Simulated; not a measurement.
## How well does each level of theory give the band gap of rock-salt ScN?

Reference value: 0.9 ± 0.1 eV (measured, temperature not stated, no zero-point or thermal correction, indirect Γ-X, sources range from 0.90 to 1.30; as tabulated in Qteish et al. (2006), arXiv:cond-mat/0611435).

| level (code) | value (eV) |
|---|---|
| LDA | 0.00 |
| BLYP | 0.09 (indirect) |
| PBE | 0.00 |
| PBEsol | 0.00 |
| RPBE | (withheld) |
| r²SCAN | (withheld) |
| B3LYP (VWN-RPA form) | 1.36 (indirect) |
| HSE06 | 0.92 (indirect) |
| PBE0 | (withheld) |
| r²SCAN0 | (withheld) |
| r²SCANh | 0.92 (indirect) |
| Hartree–Fock | 7.97 (indirect) |

Q: Some entries are withheld; supply them.

A: 
- RPBE, value (eV): 0.02 (indirect)
- r²SCAN, value (eV): 0.33 (indirect)
- PBE0, value (eV): 1.57 (indirect)
- r²SCAN0, value (eV): 1.86 (indirect)

Differences against the reference: LDA -0.90 eV, BLYP -0.81 eV, PBE -0.90 eV, PBEsol -0.90 eV, RPBE -0.88 eV, r²SCAN -0.57 eV, B3LYP (VWN-RPA form) +0.46 eV, HSE06 +0.02 eV, PBE0 +0.67 eV, r²SCAN0 +0.96 eV, r²SCANh +0.02 eV, Hartree–Fock +7.07 eV.

Nearest to the reference of 0.9 eV, and too close to rank: HSE06 (+0.02 eV) and r²SCANh (+0.02 eV). The order hangs on the reference: against 1.30 eV, the top of the sources' range, B3LYP (1.36 eV) would be nearest. Hartree–Fock (+7.07 eV) misses by most. No gap at all, against the measurement: LDA, PBE, PBEsol.

Semilocal Kohn–Sham gaps run low as a rule, and all computed values are for a static lattice, while measured ones hold electron–phonon shifts unless said otherwise. A gap of zero means that the bands touch or overlap; how far they overlap is not shown.  Values are at the measured cell. Cutoffs and k meshes differ between the levels. The program's density-functional and Hartree–Fock values are scalar-relativistic unless marked +SOC, with PAW data made under PBE.

Differences are worked out from the printed values.
